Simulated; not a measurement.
**BCl+ (doublet): one geometry, many settings at distance B1–Cl2 = 1.457 Å**

Aim: run BCl+ (doublet) at one geometry under a spread of methods and options, and see what each costs and gives.

Method: the settings change from run to run; program: unnamed code, Gaussian basis.

14 further runs of the same task are left out: 14 that didn't finish.

### Step 1. What is computed

The geometry derives from a PBE0/def2-TZVP stationary point (not a proven minimum). One bond is set to the value named and the two fragments are kept rigid.

2 atoms, charge 1, spin multiplicity 2.

Atoms are counted from 1 here; the program's logs count them from 0.

Bond lengths: B1–Cl2 1.457 Å.

### Step 2. CCSD on ROHF/6-31G*

in.yaml reads:

```yaml
crystal:
  periodic: [false, false, false]
  atoms:
    - {symbol: B, position_ang: [0.000000, 0.000000, 0.000000]}
    - {symbol: Cl, position_ang: [0.000000, 0.000000, 1.457000]}
basis:
  gaussian: {orbitals: "6-31G*", point_charges: [{charge: -0.50, position_ang: [3.194, 0.861, 0.141]}]}
total_charge: 1
magnetization: {spin_polarized: false, initial_magnetization: 1}
correlation: {method: ccsd, electrons: outside_noble_gas}
output: {forces: true}
```

The run is started by

```sh
$ dft run in.yaml --threads 1 --pin off --events-out ev --progress --plain --max-ram 2393MiB
```

The log of the run:

```text
Functional definition: HF
  name "HF"
  cite "Fock, Z. Phys. 61, 126 (1930) doi:10.1007/BF01340294"
  parent pbe
  exchange = exact_x
  correlation = 0
305 factors; integrals over basis functions are off by at most 1.2e-3 eV
mean field evaluation 1: about -13164.0601 eV, gradient 2.0e1 eV
mean field evaluation 2: about -13164.1299 eV, gradient 2.0e1 eV
mean field evaluation 4: about -13166.0220 eV, gradient 1.5e0 eV
mean field evaluation 8: about -13166.0476 eV, gradient 2.8e-1 eV
mean field evaluation 16: about -13165.9438 eV, gradient 1.5e0 eV
mean field -13166.04794696 eV, -483.8433377831 hartree, gradient 9.0e-6 eV, S^2 0.750000; 0 other end points of the search recorded, 0 dependent functions left out
mean field evaluation 32: about -13166.0875 eV, gradient 4.9e-3 eV
6 core orbitals not correlated: weight in the atoms' cores, before any rotation towards them, 1.000 or more for the frozen orbitals, at most 0.000 for the correlated occupied ones
reference -13166.04794696 eV, -483.8433377831 hartree; 5, 4 occupied and 23, 24 virtual orbitals, 305 factors
second order -4.64768075 eV of doubles, -0.01684630 eV of singles
cycle   1  -4.94873289 eV  change   -2.8e-1 eV  update   6.3e-2
cycle   2  -5.09562145 eV  change   -1.5e-1 eV  update   2.2e-2
cycle   3  -5.14202670 eV  change   -4.6e-2 eV  update   1.4e-2
cycle   4  -5.13868939 eV  change    3.3e-3 eV  update   3.6e-3
cycle   5  -5.13900689 eV  change   -3.2e-4 eV  update   1.3e-3
cycle   6  -5.13952801 eV  change   -5.2e-4 eV  update   5.9e-4
cycle   7  -5.13973610 eV  change   -2.1e-4 eV  update   2.7e-4
cycle   8  -5.13976453 eV  change   -2.8e-5 eV  update   9.9e-5
cycle   9  -5.13974424 eV  change    2.0e-5 eV  update   3.4e-5
cycle  10  -5.13974946 eV  change   -5.2e-6 eV  update   8.5e-6
cycle  11  -5.13974907 eV  change    3.9e-7 eV  update   2.2e-6
the calculation of the forces begins
Total energy: -13171.18769604 eV, -484.0322200777 hartree
Atom 0 at     0.000000     0.000000     0.000000 Å, force     0.400954     0.108084    -9.037875 eV/Å
Atom 1 at     0.000000     0.000000     1.457000 Å, force     0.199725     0.053839     8.973284 eV/Å
Dipole moment:     0.067409     0.018171    -0.455479 e Å
```

Run time: 1.1 s. Hardware: 1 thread of AMD EPYC 7R43, shared host.

From the report: correlation -5.1397 eV; T1 0.023; largest double amplitude 0.06.

### Step 3. CASSCF(7,4)/6-31G

in.yaml reads:

```yaml
crystal:
  periodic: [false, false, false]
  atoms:
    - {symbol: B, position_ang: [0.000000, 0.000000, 0.000000]}
    - {symbol: Cl, position_ang: [0.000000, 0.000000, 1.457000]}
basis:
  gaussian: {orbitals: 6-31G, fitting: {mean_field: def2-universal-jkfit}}
total_charge: 1
magnetization: {spin_polarized: false, initial_magnetization: 1}
correlation: {active_space: {window: {electrons: 7, orbitals: 4}}}
```

The command is unchanged.

The log of the run:

```text
Functional definition: HF
  name "HF"
  cite "Fock, Z. Phys. 61, 126 (1930) doi:10.1007/BF01340294"
  parent pbe
  exchange = exact_x
  correlation = 0
203 factors; integrals over basis functions are off by at most 1.2e-3 eV
mean field evaluation 1: about -13159.8180 eV, gradient 2.2e1 eV
mean field evaluation 2: about -13161.4979 eV, gradient 1.3e1 eV
mean field evaluation 4: about -13162.0784 eV, gradient 2.4e-1 eV
mean field -13162.07870352 eV, -483.6974707769 hartree, gradient 6.6e-7 eV, S^2 0.750000; 0 other end points of the search recorded, 0 dependent functions left out
reference -13162.07870352 eV, -483.6974707769 hartree; 11, 10 occupied and 11, 12 virtual orbitals, 203 factors
state -13162.07870352 eV, -483.6974707769 hartree
Total energy: -13162.07870352 eV, -483.6974707769 hartree
```

Run time: 0.21 s. Hardware: 1 thread of AMD EPYC 7R43, shared host.

From the report: 4 determinants; active occupations 2.00, 2.00, 2.00, 1.00. With so small a space the active step adds no correlation: the energy is the mean field's.

### Step 4. MRCISD+Q(relaxed)(3,4)/6-31G

in.yaml reads:

```yaml
crystal:
  periodic: [false, false, false]
  atoms:
    - {symbol: B, position_ang: [0.000000, 0.000000, 0.000000]}
    - {symbol: Cl, position_ang: [0.000000, 0.000000, 1.457000]}
basis:
  gaussian: {orbitals: 6-31G}
total_charge: 1
magnetization: {spin_polarized: false, initial_magnetization: 1}
correlation: {method: fic_mrcisd_q_relaxed, electrons: valence, active_space: {window: {electrons: 3, orbitals: 4}, states: [{multiplicity: 2, weights: [1, 1, 0.5, 1]}]}}
```

Same command.

The log of the run:

```text
Functional definition: HF
  name "HF"
  cite "Fock, Z. Phys. 61, 126 (1930) doi:10.1007/BF01340294"
  parent pbe
  exchange = exact_x
  correlation = 0
440 factors; integrals over basis functions are off by at most 5.4e-8 eV
mean field evaluation 1: about -13159.6540 eV, gradient 2.2e1 eV
mean field evaluation 2: about -13159.7922 eV, gradient 2.2e1 eV
mean field evaluation 4: about -13162.0422 eV, gradient 1.4e0 eV
mean field evaluation 8: about -13162.0791 eV, gradient 3.3e-3 eV
mean field -13162.07908233 eV, -483.6974846981 hartree, gradient 1.2e-6 eV, S^2 0.750000; 0 other end points of the search recorded, 0 dependent functions left out
reference -13162.07908233 eV, -483.6974846981 hartree; 11, 10 occupied and 11, 12 virtual orbitals, 440 factors
state -13161.94286901 eV, -483.6924789507 hartree
state -13156.85813041 eV, -483.5056182538 hartree
state -13156.73036646 eV, -483.5009230153 hartree
state -13155.56562922 eV, -483.4581197113 hartree
contracted CI cycle   1: correlation 0.00000000 eV, 0.0000000000 hartree, residual 1.11e1 eV
contracted CI cycle   2: correlation -2.30638416 eV, -0.0847580544 hartree, residual 2.35e0 eV
contracted CI cycle   3: correlation -2.45165125 eV, -0.0900965215 hartree, residual 9.83e-1 eV
contracted CI cycle   4: correlation -2.47506631 eV, -0.0909570091 hartree, residual 4.28e-1 eV
contracted CI cycle   5: correlation -2.47928822 eV, -0.0911121614 hartree, residual 1.38e-1 eV
contracted CI cycle   6: correlation -2.47977779 eV, -0.0911301530 hartree, residual 4.47e-2 eV
contracted CI cycle   7: correlation -2.47982322 eV, -0.0911318224 hartree, residual 1.18e-2 eV
contracted CI cycle   8: correlation -2.47982643 eV, -0.0911319404 hartree, residual 3.16e-3 eV
contracted CI cycle   9: correlation -2.47982664 eV, -0.0911319483 hartree, residual 9.11e-4 eV
contracted CI cycle  10: correlation -2.47982666 eV, -0.0911319489 hartree, residual 2.61e-4 eV
state -13161.94286901 eV, -483.6924789507 hartree; corrected -13164.60610709 eV, -483.7903511452 hartree
contracted CI cycle   1: correlation 0.00000000 eV, 0.0000000000 hartree, residual 1.08e1 eV
contracted CI cycle   2: correlation -2.06348161 eV, -0.0758315504 hartree, residual 2.56e0 eV
contracted CI cycle   3: correlation -2.22476673 eV, -0.0817586695 hartree, residual 1.11e0 eV
contracted CI cycle   4: correlation -2.26128361 eV, -0.0831006400 hartree, residual 6.31e-1 eV
contracted CI cycle   5: correlation -2.27242785 eV, -0.0835101834 hartree, residual 2.98e-1 eV
contracted CI cycle   6: correlation -2.27611863 eV, -0.0836458169 hartree, residual 1.58e-1 eV
contracted CI cycle   7: correlation -2.27702829 eV, -0.0836792462 hartree, residual 7.40e-2 eV
contracted CI cycle   8: correlation -2.27718636 eV, -0.0836850551 hartree, residual 2.79e-2 eV
contracted CI cycle   9: correlation -2.27720450 eV, -0.0836857219 hartree, residual 1.07e-2 eV
contracted CI cycle  10: correlation -2.27720718 eV, -0.0836858204 hartree, residual 4.81e-3 eV
contracted CI cycle  11: correlation -2.27720779 eV, -0.0836858428 hartree, residual 2.00e-3 eV
contracted CI cycle  12: correlation -2.27720793 eV, -0.0836858480 hartree, residual 8.52e-4 eV
contracted CI cycle  13: correlation -2.27720795 eV, -0.0836858487 hartree, residual 2.80e-4 eV
state -13156.85813041 eV, -483.5056182538 hartree; corrected -13159.29424265 eV, -483.5951437275 hartree
contracted CI cycle   1: correlation 0.00000000 eV, 0.0000000000 hartree, residual 1.05e1 eV
contracted CI cycle   2: correlation -2.07699068 eV, -0.0763279996 hartree, residual 2.10e0 eV
contracted CI cycle   3: correlation -2.22025634 eV, -0.0815929155 hartree, residual 1.08e0 eV
contracted CI cycle   4: correlation -2.26219177 eV, -0.0831340143 hartree, residual 7.05e-1 eV
contracted CI cycle   5: correlation -2.28505396 eV, -0.0839741843 hartree, residual 4.32e-1 eV
contracted CI cycle   6: correlation -2.29241217 eV, -0.0842445933 hartree, residual 2.43e-1 eV
contracted CI cycle   7: correlation -2.29446621 eV, -0.0843200778 hartree, residual 1.26e-1 eV
contracted CI cycle   8: correlation -2.29488686 eV, -0.0843355364 hartree, residual 5.17e-2 eV
contracted CI cycle   9: correlation -2.29495355 eV, -0.0843379873 hartree, residual 1.68e-2 eV
contracted CI cycle  10: correlation -2.29496095 eV, -0.0843382595 hartree, residual 5.45e-3 eV
contracted CI cycle  11: correlation -2.29496169 eV, -0.0843382867 hartree, residual 1.49e-3 eV
state -13156.73036646 eV, -483.5009230153 hartree; corrected -13159.35124099 eV, -483.5972383777 hartree
contracted CI cycle   1: correlation 0.00000000 eV, 0.0000000000 hartree, residual 1.08e1 eV
contracted CI cycle   2: correlation -2.14612633 eV, -0.0788686878 hartree, residual 2.89e0 eV
contracted CI cycle   3: correlation -2.34401819 eV, -0.0861410795 hartree, residual 1.36e0 eV
contracted CI cycle   4: correlation -2.41378879 eV, -0.0887051019 hartree, residual 9.75e-1 eV
contracted CI cycle   5: correlation -2.48059047 eV, -0.0911600184 hartree, residual 1.33e0 eV
contracted CI cycle   6: correlation -2.27318057 eV, -0.0835378451 hartree, residual 1.70e0 eV
contracted CI cycle   7: correlation -2.33910613 eV, -0.0859605650 hartree, residual 6.25e-1 eV
contracted CI cycle   8: correlation -2.34856688 eV, -0.0863082410 hartree, residual 2.59e-1 eV
contracted CI cycle   9: correlation -2.35047678 eV, -0.0863784286 hartree, residual 1.25e-1 eV
contracted CI cycle  10: correlation -2.35105521 eV, -0.0863996855 hartree, residual 6.58e-2 eV
contracted CI cycle  11: correlation -2.35126132 eV, -0.0864072598 hartree, residual 5.06e-2 eV
contracted CI cycle  12: correlation -2.35235535 eV, -0.0864474648 hartree, residual 4.03e-1 eV
contracted CI cycle  13: correlation -2.35080075 eV, -0.0863903342 hartree, residual 8.80e-2 eV
contracted CI cycle  14: correlation -2.35096665 eV, -0.0863964310 hartree, residual 2.58e-2 eV
contracted CI cycle  15: correlation -2.35098505 eV, -0.0863971069 hartree, residual 9.77e-3 eV
contracted CI cycle  16: correlation -2.35098768 eV, -0.0863972037 hartree, residual 3.70e-3 eV
contracted CI cycle  17: correlation -2.35098815 eV, -0.0863972208 hartree, residual 2.65e-3 eV
contracted CI cycle  18: correlation -2.35098849 eV, -0.0863972334 hartree, residual 2.91e-3 eV
contracted CI cycle  19: correlation -2.35098667 eV, -0.0863971665 hartree, residual 9.52e-3 eV
contracted CI cycle  20: correlation -2.35098776 eV, -0.0863972068 hartree, residual 1.49e-3 eV
contracted CI cycle  21: correlation -2.35098782 eV, -0.0863972087 hartree, residual 5.37e-4 eV
contracted CI cycle  22: correlation -2.35098782 eV, -0.0863972090 hartree, residual 2.47e-4 eV
state -13155.56562922 eV, -483.4581197113 hartree; corrected -13158.07753504 eV, -483.5504305476 hartree
Total energy: -13160.47243008 eV, -483.6384413169 hartree
```

It took 1.7 s on 1 thread of AMD EPYC 7R43, shared host.

From the report: 6 determinants; active occupations (of the averaged states) 1.69, 0.82, 0.33, 0.17.

### Step 5. CASSCF(7,5)/6-31G

in.yaml reads:

```yaml
crystal:
  periodic: [false, false, false]
  atoms:
    - {symbol: B, position_ang: [0.000000, 0.000000, 0.000000]}
    - {symbol: Cl, position_ang: [0.000000, 0.000000, 1.457000]}
basis:
  gaussian: {orbitals: 6-31G}
total_charge: 1
magnetization: {spin_polarized: false, initial_magnetization: 1}
correlation: {active_space: {window: {electrons: 7, orbitals: 5}, states: [{multiplicity: 2, weights: [1, 1, 1, 1]}]}}
output: {forces: true}
```

Same command.

The log of the run:

```text
Functional definition: HF
  name "HF"
  cite "Fock, Z. Phys. 61, 126 (1930) doi:10.1007/BF01340294"
  parent pbe
  exchange = exact_x
  correlation = 0
440 factors; integrals over basis functions are off by at most 5.4e-8 eV
mean field evaluation 1: about -13159.6540 eV, gradient 2.2e1 eV
mean field evaluation 2: about -13159.7922 eV, gradient 2.2e1 eV
mean field evaluation 4: about -13162.0422 eV, gradient 1.4e0 eV
mean field evaluation 8: about -13162.0791 eV, gradient 3.3e-3 eV
mean field -13162.07908233 eV, -483.6974846981 hartree, gradient 1.2e-6 eV, S^2 0.750000; 0 other end points of the search recorded, 0 dependent functions left out
reference -13162.07908233 eV, -483.6974846981 hartree; 11, 10 occupied and 11, 12 virtual orbitals, 440 factors
state -13161.88649216 eV, -483.6904071399 hartree
state -13157.15203085 eV, -483.5164188957 hartree
state -13156.33626863 eV, -483.4864401873 hartree
state -13155.76762564 eV, -483.4655429429 hartree
the calculation of the forces begins
Total energy: -13157.78560432 eV, -483.5397022914 hartree
Atom 0 at     0.000000     0.000000     0.000000 Å, force     0.000000    -0.000000   -18.160891 eV/Å
Atom 1 at     0.000000     0.000000     1.457000 Å, force    -0.000000     0.000000    18.160891 eV/Å
Dipole moment:    -0.000000    -0.000000    -0.253997 e Å
```

Wall time 0.75 s (1 thread of AMD EPYC 7R43, shared host).

From the report: 50 determinants; active occupations (of the averaged states) 1.97, 1.75, 1.72, 1.21, 0.34.

### Step 6. CCSDT on ROHF/6-31G

in.yaml reads:

```yaml
crystal:
  periodic: [false, false, false]
  atoms:
    - {symbol: B, position_ang: [0.000000, 0.000000, 0.000000]}
    - {symbol: Cl, position_ang: [0.000000, 0.000000, 1.457000]}
basis:
  gaussian: {orbitals: 6-31G}
total_charge: 1
magnetization: {spin_polarized: false, initial_magnetization: 1}
correlation: {method: ccsdt, electrons: outside_noble_gas}
accuracy: high
```

Same command.

The log of the run:

```text
Functional definition: HF
  name "HF"
  cite "Fock, Z. Phys. 61, 126 (1930) doi:10.1007/BF01340294"
  parent pbe
  exchange = exact_x
  correlation = 0
446 factors; integrals over basis functions are off by at most 3.8e-9 eV
mean field evaluation 1: about -13159.6451 eV, gradient 2.2e1 eV
mean field evaluation 2: about -13159.7976 eV, gradient 2.2e1 eV
mean field evaluation 4: about -13162.0401 eV, gradient 1.4e0 eV
mean field evaluation 8: about -13162.0791 eV, gradient 4.1e-3 eV
mean field evaluation 16: about -13161.2600 eV, gradient 1.3e1 eV
mean field -13162.07908234 eV, -483.6974846984 hartree, gradient 2.5e-8 eV, S^2 0.750000; 0 other end points of the search recorded, 0 dependent functions left out
mean field evaluation 32: about -13162.1382 eV, gradient 1.6e-2 eV
6 core orbitals not correlated: weight in the atoms' cores, before any rotation towards them, 1.000 or more for the frozen orbitals, at most 0.000 for the correlated occupied ones
reference -13162.07908234 eV, -483.6974846984 hartree; 5, 4 occupied and 11, 12 virtual orbitals, 446 factors
second order -2.03887511 eV of doubles, -0.02103929 eV of singles
cycle   1  -2.15432100 eV  change   -9.3e-2 eV  update   9.3e-2
cycle   2  -2.35987137 eV  change   -2.1e-1 eV  update   4.3e-2
cycle   3  -2.49140584 eV  change   -1.3e-1 eV  update   2.3e-2
cycle   4  -2.49690729 eV  change   -5.5e-3 eV  update   6.7e-3
cycle   5  -2.49623167 eV  change    6.8e-4 eV  update   4.1e-3
cycle   6  -2.49890890 eV  change   -2.7e-3 eV  update   2.2e-3
cycle   7  -2.50171924 eV  change   -2.8e-3 eV  update   1.0e-3
cycle   8  -2.50169982 eV  change    1.9e-5 eV  update   3.6e-4
cycle   9  -2.50169855 eV  change    1.3e-6 eV  update   1.3e-4
cycle  10  -2.50171312 eV  change   -1.5e-5 eV  update   4.3e-5
cycle  11  -2.50171588 eV  change   -2.8e-6 eV  update   1.7e-5
cycle  12  -2.50170814 eV  change    7.7e-6 eV  update   7.9e-6
cycle  13  -2.50170906 eV  change   -9.2e-7 eV  update   3.9e-6
cycle  14  -2.50170936 eV  change   -2.9e-7 eV  update   1.4e-6
cycle  15  -2.50170970 eV  change   -3.5e-7 eV  update   4.1e-7
cycle  16  -2.50171005 eV  change   -3.5e-7 eV  update   1.5e-7
cycle  17  -2.50171009 eV  change   -3.2e-8 eV  update   8.3e-8
cycle  18  -2.50171018 eV  change   -9.1e-8 eV  update   4.9e-8
cycle  19  -2.50171018 eV  change   7.7e-10 eV  update   2.6e-8
cycle  20  -2.50171016 eV  change    1.8e-8 eV  update   2.7e-8
cycle  21  -2.50171015 eV  change    5.5e-9 eV  update   1.5e-8
cycle  22  -2.50171015 eV  change   -2.1e-9 eV  update   7.2e-9
cycle  23  -2.50171016 eV  change   -7.6e-9 eV  update   3.1e-9
cycle  24  -2.50171017 eV  change   -4.0e-9 eV  update   1.6e-9
cycle  25  -2.50171017 eV  change   2.6e-10 eV  update  6.9e-10
Total energy: -13164.58079251 eV, -483.7894208512 hartree
```

Wall time 2.2 s (1 thread of AMD EPYC 7R43, shared host).

From the report: correlation -2.5017 eV; T1 0.028; largest double amplitude 0.07.

### Step 7. CASSCF(5,7)/6-31G

Edit in.yaml of step 6 so:

```diff
@@ -9,3 +9,4 @@
 magnetization: {spin_polarized: false, initial_magnetization: 1}
-correlation: {method: ccsdt, electrons: outside_noble_gas}
+correlation: {active_space: {window: {electrons: 5, orbitals: 7}, states: [{multiplicity: 2, weights: [0.5, 0.5, 0.5, 0.5]}], root: 1}}
 accuracy: high
+output: {forces: true}
```

Same command.

The log of the run:

```text
Functional definition: HF
  name "HF"
  cite "Fock, Z. Phys. 61, 126 (1930) doi:10.1007/BF01340294"
  parent pbe
  exchange = exact_x
  correlation = 0
446 factors; integrals over basis functions are off by at most 3.8e-9 eV
mean field evaluation 1: about -13159.6451 eV, gradient 2.2e1 eV
mean field evaluation 2: about -13159.7976 eV, gradient 2.2e1 eV
mean field evaluation 4: about -13162.0401 eV, gradient 1.4e0 eV
mean field evaluation 8: about -13162.0791 eV, gradient 4.1e-3 eV
mean field -13162.07908234 eV, -483.6974846984 hartree, gradient 2.5e-8 eV, S^2 0.750000; 0 other end points of the search recorded, 0 dependent functions left out
reference -13162.07908234 eV, -483.6974846984 hartree; 11, 10 occupied and 11, 12 virtual orbitals, 446 factors
state -13162.89924263 eV, -483.7276250332 hartree
state -13157.71663114 eV, -483.5371675737 hartree
state -13157.71286046 eV, -483.5370290039 hartree
state -13156.49873880 eV, -483.4924108557 hartree
2 active orbitals were swapped for others, from the solution at -13158.65338062 eV, -483.5715924822 hartree to that at -13158.70068490 eV, -483.5733308824 hartree; typed "places" are swapped only where nearly empty or full, and so, without "given_window_search", are "orbital_numbers", "shells" and a window whose orbitals a file names under [Active]
2 active orbitals were swapped for others, from the solution at -13158.70068490 eV, -483.5733308824 hartree to that at -13158.70686826 eV, -483.5735581166 hartree; typed "places" are swapped only where nearly empty or full, and so, without "given_window_search", are "orbital_numbers", "shells" and a window whose orbitals a file names under [Active]
the calculation of the forces begins
Total energy: -13157.71663114 eV, -483.5371675737 hartree
Atom 0 at     0.000000     0.000000     0.000000 Å, force     0.000000    -0.000000   -15.792015 eV/Å
Atom 1 at     0.000000     0.000000     1.457000 Å, force    -0.000000     0.000000    15.792015 eV/Å
Dipole moment:     0.000000    -0.000000    -0.963255 e Å
```

Run time: 18 s. Hardware: 1 thread of AMD EPYC 7R43, shared host.

From the report: 735 determinants; active occupations (of the averaged states) 1.96, 1.72, 0.72, 0.30, 0.27, 0.01, 0.00.

### Step 8. The runs in one table

Where basis and cores are those of an earlier FCI/6-31G run (-13164.5704 eV), and the state is the same kind, the miss against it is given.

```
                                                level         correlated  functions  energy (eV)  from FCI (meV)    time
          CCSD on ROHF/6-31G* (beside a point charge)  outside noble gas         34  -13171.1877                   1.1 s
                                    CASSCF(7,4)/6-31G                            22  -13162.0787          2491.7  0.21 s
MRCISD+Q(relaxed)(3,4)/6-31G (mean of several states)            valence         22  -13160.4724                   1.7 s
           CASSCF(7,5)/6-31G (mean of several states)                            22  -13157.7856                  0.75 s
                                  CCSDT on ROHF/6-31G  outside noble gas         22  -13164.5808           -10.4   2.2 s
     CASSCF(5,7)/6-31G (excited root 1 of an average)                            22  -13157.7166                    18 s
```

### Step 9. Results

| quantity | value |
| --- | --- |
| runs | 6 |
| quickest | CASSCF(7,4)/6-31G, 0.21 s |
| slowest | CASSCF(5,7)/6-31G (excited root 1 of an average), 18 s |

In words: Total energies in different bases, with other cores or another treatment of relativity can't be set against each other. CASSCF(5,7)/6-31G (excited root 1 of an average) took 83 times as long as CASSCF(7,4)/6-31G; the jobs differ in more than the method. Hartree-Fock, CASSCF and CASCI lack dynamic correlation by design.
